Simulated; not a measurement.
# BNH3 (doublet): correlated methods under varied settings at distance B1–N2 = 1.926 Å

Aim: run BNH3 (doublet) at one geometry under a spread of methods, basis sets, frozen cores, active spaces and options, and see what each costs and gives.

Program: an electronic-structure code, Gaussian basis. Level of theory: the settings change from run to run. These are calculated values, not measurements.

## 1. The system

The geometry derives from a PBE0/def2-TZVP stationary point (not a proven minimum). One bond is set to the value named and the two fragments are kept rigid.

5 atoms, charge 0, spin multiplicity 2.

Atoms are counted from 1 here; the program's logs count them from 0.

Bond lengths: B1–H3 1.195 Å, N2–H4 1.011 Å, N2–H5 1.007 Å. Angles: H4–N2–H5 113.1°.

As a file:

```xyz
5
charge 0, multiplicity 2
B     0.0000   -0.2369    1.0991
N     0.0000    0.1096   -0.7955
H     0.0000    0.6007    1.9518
H     0.0000    1.0379   -1.1957
H     0.0000   -0.6198   -1.4895
```

## 2. BCCD on ROHF/cc-pVDZ

in.yaml reads:

```yaml
crystal:
  periodic: [false, false, false]
  atoms:
    - {symbol: B, position_ang: [0.000000, -0.236933, 1.099055]}
    - {symbol: N, position_ang: [0.000000, 0.109565, -0.795521]}
    - {symbol: H, position_ang: [0.000000, 0.600689, 1.951774]}
    - {symbol: H, position_ang: [0.000000, 1.037884, -1.195733]}
    - {symbol: H, position_ang: [0.000000, -0.619825, -1.489479]}
basis:
  gaussian: {orbitals: cc-pVDZ}
magnetization: {spin_polarized: false, initial_magnetization: 1}
correlation: {method: bccd, electrons: outside_noble_gas}
```

On the command line:

```
$ dft run in.yaml --threads 1 --pin off --events-out ev --progress --plain --max-ram 2393MiB
```

The log of the run, cut to the lines that bear on the results:

```text
Functional definition: HF
  name "HF"
  cite "Fock, Z. Phys. 61, 126 (1930) doi:10.1007/BF01340294"
  parent pbe
[...]
400 factors; integrals over basis functions are off by at most 1.3e-3 eV
[...]
mean field -2197.31798777 eV, -80.7499466548 hartree, gradient 1.6e-6 eV, S^2 0.750000; 5 other end points of the search recorded, 0 dependent functions left out
[...]
determinant -2197.31798777 eV, -80.7499466548 hartree, with singles and doubles -2204.70690949 eV, -81.0214845199 hartree
determinant -2194.95835068 eV, -80.6632315913 hartree, with singles and doubles -2202.08565491 eV, -80.9251551908 hartree
determinant -2194.68776574 eV, -80.6532877782 hartree, with singles and doubles -2202.23247602 eV, -80.9305507668 hartree
2 core orbitals not correlated: weight in the atoms' cores, before any rotation towards them, 1.000 or more for the frozen orbitals, at most 0.000 for the correlated occupied ones
reference -2197.31798777 eV, -80.7499466548 hartree; 6, 5 occupied and 35, 36 virtual orbitals, 400 factors
second order -6.65969801 eV of doubles, -0.02017523 eV of singles
cycle   1  -7.33710571 eV  change    5.2e-2 eV  update   2.5e-2
[...]
cycle  13  -7.34755722 eV  change   -2.9e-6 eV  update   5.3e-6
Total energy: -2204.66554499 eV, -81.0199644024 hartree
```

Run time: 3.1 s. Hardware: 1 thread of Intel Xeon Platinum 8259CL at 2.50GHz, shared host.

From the report: correlation -7.3476 eV; largest double amplitude 0.06.

## 3. MP2 on ROHF/def2-mTZVP

in.yaml: that of step 2 with these lines changed.

```diff
@@ -9,4 +9,4 @@
 basis:
-  gaussian: {orbitals: cc-pVDZ}
+  gaussian: {orbitals: def2-mTZVP}
 magnetization: {spin_polarized: false, initial_magnetization: 1}
-correlation: {method: bccd, electrons: outside_noble_gas}
+correlation: {method: mp2, electrons: outside_noble_gas}
```

The command is unchanged.

The log of the run, cut to the lines that bear on the results:

```text
Functional definition: HF
  name "HF"
  cite "Fock, Z. Phys. 61, 126 (1930) doi:10.1007/BF01340294"
  parent pbe
[...]
437 factors; integrals over basis functions are off by at most 1.2e-3 eV
[...]
mean field -2197.74850235 eV, -80.7657677740 hartree, gradient 2.2e-6 eV, S^2 0.750000; 4 other end points of the search recorded, 0 dependent functions left out
[...]
2 core orbitals not correlated: weight in the atoms' cores, before any rotation towards them, 1.000 or more for the frozen orbitals, at most 0.000 for the correlated occupied ones
reference -2197.74850235 eV, -80.7657677740 hartree; 6, 5 occupied and 39, 40 virtual orbitals, 437 factors
second order -6.53359275 eV of doubles, -0.01742348 eV of singles
Total energy: -2204.29951858 eV, -81.0065131801 hartree
```

It took 1 s on 1 thread of Intel Xeon Platinum 8259CL at 2.50GHz, shared host.

## 4. BCCD/cc-pVDZ

in.yaml: that of step 3 with these lines changed.

```diff
@@ -9,4 +9,7 @@
 basis:
-  gaussian: {orbitals: def2-mTZVP}
+  gaussian: {orbitals: cc-pVDZ}
 magnetization: {spin_polarized: false, initial_magnetization: 1}
-correlation: {method: mp2, electrons: outside_noble_gas}
+hamiltonian: {xc: {name: r2SCAN}}
+correlation: {method: bccd, electrons: valence}
+accuracy: high
+scf: {omitted_lower_state_checks: [cluster_reference]}
```

Launched as before.

The log of the run, cut to the lines that bear on the results:

```text
Functional definition: r2SCAN
  name "r2SCAN"
  cite "Furness, Kaplan, Ning, Perdew & Sun, J. Phys. Chem. Lett. 11, 8208 (2020) doi:10.1021/acs.jpclett.0c02405"
  cite "Furness, Kaplan, Ning, Perdew & Sun, J. Phys. Chem. Lett. 11, 9248 (2020) doi:10.1021/acs.jpclett.0c03077"
  parent r2scan
[...]
935 factors; integrals over basis functions are off by at most 3.0e-9 eV
[...]
mean field -2209.98512218 eV, -81.2154552585 hartree, gradient 4.8e-8 eV, S^2 0.750000; 0 other end points of the search recorded, 0 dependent functions left out
2 core orbitals not correlated: weight in the atoms' cores, before any rotation towards them, 1.000 or more for the frozen orbitals, at most 0.000 for the correlated occupied ones
reference -2196.88187915 eV, -80.7339199587 hartree; 6, 5 occupied and 35, 36 virtual orbitals, 935 factors
second order -7.23291625 eV of doubles, -0.31852080 eV of singles
cycle   1  -7.35431326 eV  change    1.8e-1 eV  update   1.3e-1
[...]
cycle  28  -7.76025056 eV  change  -5.3e-11 eV  update   1.2e-9
Total energy: -2204.64212971 eV, -81.0191039066 hartree
Checks for a lower state left out: cluster_reference
```

It took 8 s on 1 thread of Intel Xeon Platinum 8259CL at 2.50GHz, shared host.

From the report: correlation -7.7603 eV; largest double amplitude 0.06.

## 5. NEVPT2(1,3)/6-31G

in.yaml: that of step 4 with these lines changed.

```diff
@@ -9,7 +9,5 @@
 basis:
-  gaussian: {orbitals: cc-pVDZ}
+  gaussian: {orbitals: 6-31G}
 magnetization: {spin_polarized: false, initial_magnetization: 1}
-hamiltonian: {xc: {name: r2SCAN}}
-correlation: {method: bccd, electrons: valence}
+correlation: {method: sc_nevpt2, electrons: outside_noble_gas, active_space: {window: {electrons: 1, orbitals: 3}}}
 accuracy: high
-scf: {omitted_lower_state_checks: [cluster_reference]}
```

The command is unchanged.

The log of the run, cut to the lines that bear on the results:

```text
Functional definition: HF
  name "HF"
  cite "Fock, Z. Phys. 61, 126 (1930) doi:10.1007/BF01340294"
  parent pbe
[...]
599 factors; integrals over basis functions are off by at most 5.2e-9 eV
[...]
mean field -2196.45152911 eV, -80.7181048866 hartree, gradient 1.9e-8 eV, S^2 0.750000; 4 other end points of the search recorded, 0 dependent functions left out
reference -2196.45152911 eV, -80.7181048866 hartree; 8, 7 occupied and 16, 17 virtual orbitals, 599 factors
state -2196.45152911 eV, -80.7181048866 hartree
state -2196.45152911 eV, -80.7181048866 hartree; corrected -2200.72050019 eV, -80.8749866801 hartree
WARN: 2 active orbitals are nearly empty or full. The corrections depend on them more than the energy does, and are more stable in an active space without them
Total energy: -2200.72050019 eV, -80.8749866801 hartree
```

Wall time 0.84 s (1 thread of Intel Xeon Platinum 8259CL at 2.50GHz, shared host).

From the report: 2 determinants; active occupations 1.00, 0.00, 0.00. The report marks this result as in doubt.

## 6. CASSCF(5,5)/cc-pVDZ

in.yaml: that of step 5 with these lines changed.

```diff
@@ -9,5 +9,5 @@
 basis:
-  gaussian: {orbitals: 6-31G}
+  gaussian: {orbitals: cc-pVDZ, fitting: {mean_field: def2-universal-jkfit}}
 magnetization: {spin_polarized: false, initial_magnetization: 1}
-correlation: {method: sc_nevpt2, electrons: outside_noble_gas, active_space: {window: {electrons: 1, orbitals: 3}}}
+correlation: {active_space: {window: {electrons: 5, orbitals: 5}}}
 accuracy: high
```

The command is unchanged.

The log of the run:

```text
Functional definition: HF
  name "HF"
  cite "Fock, Z. Phys. 61, 126 (1930) doi:10.1007/BF01340294"
  parent pbe
  exchange = exact_x
  correlation = 0
206 factors; integrals over basis functions are off by at most 2.8e-1 eV
mean field evaluation 1: about -2193.7095 eV, gradient 3.2e1 eV
mean field evaluation 2: about -2195.3811 eV, gradient 2.7e1 eV
mean field evaluation 4: about -2197.3136 eV, gradient 5.5e-1 eV
mean field evaluation 8: about -2190.7012 eV, gradient 3.4e1 eV
mean field evaluation 16: about -2196.8978 eV, gradient 1.0e1 eV
mean field -2197.31746148 eV, -80.7499273140 hartree, gradient 3.1e-8 eV, S^2 0.750000; 4 other end points of the search recorded, 0 dependent functions left out
reference -2197.31746148 eV, -80.7499273140 hartree; 8, 7 occupied and 35, 36 virtual orbitals, 206 factors
state -2198.85976695 eV, -80.8066059946 hartree
Total energy: -2198.85976695 eV, -80.8066059946 hartree
```

It took 0.57 s on 1 thread of Intel Xeon Platinum 8259CL at 2.50GHz, shared host.

From the report: 100 determinants; active occupations 1.96, 1.96, 1.00, 0.04, 0.04.

## 7. CASSCF(5,6)/STO-3G

in.yaml: that of step 6 with these lines changed.

```diff
@@ -9,5 +9,6 @@
 basis:
-  gaussian: {orbitals: cc-pVDZ, fitting: {mean_field: def2-universal-jkfit}}
+  gaussian: {orbitals: STO-3G}
 magnetization: {spin_polarized: false, initial_magnetization: 1}
-correlation: {active_space: {window: {electrons: 5, orbitals: 5}}}
+correlation: {active_space: {window: {electrons: 5, orbitals: 6}}}
 accuracy: high
+output: {forces: true}
```

Launched as before.

The log of the run, cut to the lines that bear on the results:

```text
Functional definition: HF
  name "HF"
  cite "Fock, Z. Phys. 61, 126 (1930) doi:10.1007/BF01340294"
  parent pbe
[...]
207 factors; integrals over basis functions are off by at most 3.6e-8 eV
[...]
mean field -2167.63722109 eV, -79.6591985978 hartree, gradient 6.2e-8 eV, S^2 0.750000; 2 other end points of the search recorded, 0 dependent functions left out
reference -2167.63722109 eV, -79.6591985978 hartree; 8, 7 occupied and 5, 6 virtual orbitals, 207 factors
state -2168.98015858 eV, -79.7085506401 hartree
[...]
Total energy: -2168.98015858 eV, -79.7085506401 hartree
Atom 0 at     0.000000    -0.236933     1.099055 Å, force     0.000000     1.397296    -6.858318 eV/Å
Atom 1 at     0.000000     0.109565    -0.795521 Å, force    -0.000000    -0.885670     8.328067 eV/Å
Atom 2 at     0.000000     0.600689     1.951774 Å, force    -0.000000    -0.347950    -1.156021 eV/Å
Atom 3 at     0.000000     1.037884    -1.195733 Å, force     0.000000     0.785218    -0.001131 eV/Å
Atom 4 at     0.000000    -0.619825    -1.489479 Å, force    -0.000000    -0.948894    -0.312598 eV/Å
Dipole moment:    -0.000000     0.006484    -0.207609 e Å
```

Wall time 0.78 s (1 thread of Intel Xeon Platinum 8259CL at 2.50GHz, shared host).

From the report: 300 determinants; active occupations 1.93, 1.93, 1.00, 0.07, 0.07, 0.00.

## 8. CCSD on ROHF/6-31++G**

in.yaml: that of step 7 with these lines changed.

```diff
@@ -9,6 +9,6 @@
 basis:
-  gaussian: {orbitals: STO-3G}
+  gaussian: {orbitals: "6-31++G**"}
 magnetization: {spin_polarized: false, initial_magnetization: 1}
-correlation: {active_space: {window: {electrons: 5, orbitals: 6}}}
-accuracy: high
+correlation: {method: ccsd, electrons: outside_noble_gas, diis_vectors: 1}
+scf: {lower_state_search: off}
 output: {forces: true}
```

Launched as before.

The log of the run, cut to the lines that bear on the results:

```text
Functional definition: HF
  name "HF"
  cite "Fock, Z. Phys. 61, 126 (1930) doi:10.1007/BF01340294"
  parent pbe
[...]
512 factors; integrals over basis functions are off by at most 1.5e-3 eV
[...]
mean field -2197.46357399 eV, -80.7552968500 hartree, gradient 3.4e-6 eV, S^2 0.750000; 0 other end points of the search recorded, 0 dependent functions left out
2 core orbitals not correlated: weight in the atoms' cores, before any rotation towards them, 1.000 or more for the frozen orbitals, at most 0.000 for the correlated occupied ones
reference -2197.46357399 eV, -80.7552968500 hartree; 6, 5 occupied and 48, 49 virtual orbitals, 512 factors
second order -6.79864959 eV of doubles, -0.01893841 eV of singles
cycle   1  -7.07392065 eV  change   -2.6e-1 eV  update   9.0e-2
[...]
cycle  22  -7.42381774 eV  change   -6.4e-7 eV  update   1.1e-6
[...]
Total energy: -2204.88739173 eV, -81.0281171199 hartree
Atom 0 at     0.000000    -0.236933     1.099055 Å, force     0.000000     0.729934    -5.737735 eV/Å
Atom 1 at     0.000000     0.109565    -0.795521 Å, force    -0.000000    -0.546110     5.445864 eV/Å
Atom 2 at     0.000000     0.600689     1.951774 Å, force    -0.000000     0.099802    -0.440601 eV/Å
Atom 3 at     0.000000     1.037884    -1.195733 Å, force     0.000000     0.025132     0.376326 eV/Å
Atom 4 at     0.000000    -0.619825    -1.489479 Å, force    -0.000000    -0.308757     0.356145 eV/Å
Dipole moment:    -0.000000     0.095657     0.012426 e Å
Checks for a lower state left out: starts, cluster_reference, orbital_swaps, neighbouring_geometries, increment
```

Run time: 6.5 s. Hardware: 1 thread of Intel Xeon Platinum 8259CL at 2.50GHz, shared host.

From the report: correlation -7.4238 eV; T1 0.032; largest double amplitude 0.03.

## 9. BCCD(T) on ROHF/cc-pVDZ

in.yaml: that of step 8 with these lines changed.

```diff
@@ -9,6 +9,6 @@
 basis:
-  gaussian: {orbitals: "6-31++G**"}
+  gaussian: {orbitals: cc-pVDZ}
 magnetization: {spin_polarized: false, initial_magnetization: 1}
-correlation: {method: ccsd, electrons: outside_noble_gas, diis_vectors: 1}
-scf: {lower_state_search: off}
+correlation: {method: bccd_t, electrons: outside_noble_gas}
+scf: {omitted_lower_state_checks: [cluster_reference]}
 output: {forces: true}
```

Launched as before.

The log of the run, cut to the lines that bear on the results:

```text
Functional definition: HF
  name "HF"
  cite "Fock, Z. Phys. 61, 126 (1930) doi:10.1007/BF01340294"
  parent pbe
[...]
400 factors; integrals over basis functions are off by at most 1.3e-3 eV
[...]
mean field -2197.31798777 eV, -80.7499466548 hartree, gradient 1.6e-6 eV, S^2 0.750000; 4 other end points of the search recorded, 0 dependent functions left out
2 core orbitals not correlated: weight in the atoms' cores, before any rotation towards them, 1.000 or more for the frozen orbitals, at most 0.000 for the correlated occupied ones
reference -2197.31798777 eV, -80.7499466548 hartree; 6, 5 occupied and 35, 36 virtual orbitals, 400 factors
second order -6.65969801 eV of doubles, -0.02017523 eV of singles
cycle   1  -7.03638039 eV  change   -3.6e-1 eV  update   9.6e-2
[...]
cycle  18  -7.34755971 eV  change   -6.5e-7 eV  update   6.3e-7
perturbative correction -0.30551506 eV, -0.0112274714 hartree
[...]
Total energy: -2204.97106254 eV, -81.0311919652 hartree
Atom 0 at     0.000000    -0.236933     1.099055 Å, force     0.000000     0.336301    -6.182443 eV/Å
Atom 1 at     0.000000     0.109565    -0.795521 Å, force     0.000000    -0.668700     6.056383 eV/Å
Atom 2 at     0.000000     0.600689     1.951774 Å, force    -0.000000     0.506347    -0.006321 eV/Å
Atom 3 at     0.000000     1.037884    -1.195733 Å, force    -0.000000     0.458245     0.145387 eV/Å
Atom 4 at     0.000000    -0.619825    -1.489479 Å, force    -0.000000    -0.632193    -0.013005 eV/Å
Dipole moment:    -0.000000     0.127325    -0.156836 e Å
Checks for a lower state left out: cluster_reference
```

Wall time 5.5 s (1 thread of Intel Xeon Platinum 8259CL at 2.50GHz, shared host).

From the report: correlation -7.6531 eV; largest double amplitude 0.06.

## 10. BCCD(T) on ROHF/def2-mTZVP

in.yaml: that of step 9 with these lines changed.

```diff
@@ -9,6 +9,5 @@
 basis:
-  gaussian: {orbitals: cc-pVDZ}
+  gaussian: {orbitals: def2-mTZVP}
 magnetization: {spin_polarized: false, initial_magnetization: 1}
-correlation: {method: bccd_t, electrons: outside_noble_gas}
-scf: {omitted_lower_state_checks: [cluster_reference]}
+correlation: {method: bccd_t, electrons: all}
 output: {forces: true}
```

Launched as before.

The log of the run, cut to the lines that bear on the results:

```text
Functional definition: HF
  name "HF"
  cite "Fock, Z. Phys. 61, 126 (1930) doi:10.1007/BF01340294"
  parent pbe
[...]
437 factors; integrals over basis functions are off by at most 1.2e-3 eV
[...]
mean field -2197.74850235 eV, -80.7657677740 hartree, gradient 2.2e-6 eV, S^2 0.750000; 5 other end points of the search recorded, 0 dependent functions left out
[...]
determinant -2197.74850235 eV, -80.7657677740 hartree, with singles and doubles -2205.78624919 eV, -81.0611495222 hartree
determinant -2195.35059599 eV, -80.6776463404 hartree, with singles and doubles -2203.05826340 eV, -80.9608978933 hartree
determinant -2195.11655201 eV, -80.6690453828 hartree, with singles and doubles -2203.36602055 eV, -80.9722077601 hartree
reference -2197.74850235 eV, -80.7657677740 hartree; 8, 7 occupied and 39, 40 virtual orbitals, 437 factors
second order -7.40405041 eV of doubles, -0.01769857 eV of singles
cycle   1  -7.98696492 eV  change    5.1e-2 eV  update   2.1e-2
[...]
cycle  15  -7.99665225 eV  change   -4.8e-7 eV  update   5.7e-7
perturbative correction -0.32989357 eV, -0.0121233649 hartree
[...]
Total energy: -2206.07504816 eV, -81.0717626886 hartree
Atom 0 at     0.000000    -0.236933     1.099055 Å, force    -0.000000     0.679007    -5.778132 eV/Å
Atom 1 at     0.000000     0.109565    -0.795521 Å, force    -0.000000    -0.602885     5.729774 eV/Å
Atom 2 at     0.000000     0.600689     1.951774 Å, force    -0.000000     0.146645    -0.392569 eV/Å
Atom 3 at     0.000000     1.037884    -1.195733 Å, force    -0.000000     0.265183     0.261862 eV/Å
Atom 4 at     0.000000    -0.619825    -1.489479 Å, force    -0.000000    -0.487949     0.179065 eV/Å
Dipole moment:     0.000000     0.124806    -0.082139 e Å
```

Wall time 14 s (1 thread of Intel Xeon Platinum 8259CL at 2.50GHz, shared host); peak memory 0.28 GiB.

From the report: correlation -8.3265 eV; largest double amplitude 0.05.

## 11. All runs side by side

Where basis and cores are those of an earlier UCCSDT(Q)/cc-pVDZ run (-2205.0476 eV), and the state is the same kind, the miss against it is given. † marks a result that the program doubts.

```csv
level,correlated,functions,energy (eV),from UCCSDT(Q) (meV),time
BCCD on ROHF/cc-pVDZ,outside noble gas,43,-2204.6655,382.0,3.1 s
MP2 on ROHF/def2-mTZVP,outside noble gas,47,-2204.2995,,1 s
BCCD/cc-pVDZ (on r2SCAN orbitals),valence,43,-2204.6421,405.4,8 s
"NEVPT2(1,3)/6-31G †",outside noble gas,24,-2200.7205,,0.84 s
"CASSCF(5,5)/cc-pVDZ",,43,-2198.8598,6187.8,0.57 s
"CASSCF(5,6)/STO-3G",,13,-2168.9802,,0.78 s
CCSD on ROHF/6-31++G**,outside noble gas,56,-2204.8874,,6.5 s
BCCD(T) on ROHF/cc-pVDZ,outside noble gas,43,-2204.9711,76.5,5.5 s
BCCD(T) on ROHF/def2-mTZVP,all,47,-2206.0750,,14 s
```

## 12. Summary of results

```
quantity                             value
    runs                                 9
quickest       CASSCF(5,5)/cc-pVDZ, 0.57 s
 slowest  BCCD(T) on ROHF/def2-mTZVP, 14 s
```

What this shows: Total energies in different bases, with other cores or another treatment of relativity can't be set against each other. BCCD(T) on ROHF/def2-mTZVP took 25 times as long as CASSCF(5,5)/cc-pVDZ; the jobs differ in more than the method. Among the correlated runs with a miss given, it spans +77 to +405 meV. Hartree-Fock, CASSCF and CASCI lack dynamic correlation by design, so their misses are mostly that. Cores frozen from Kohn-Sham orbitals shift the total energy.
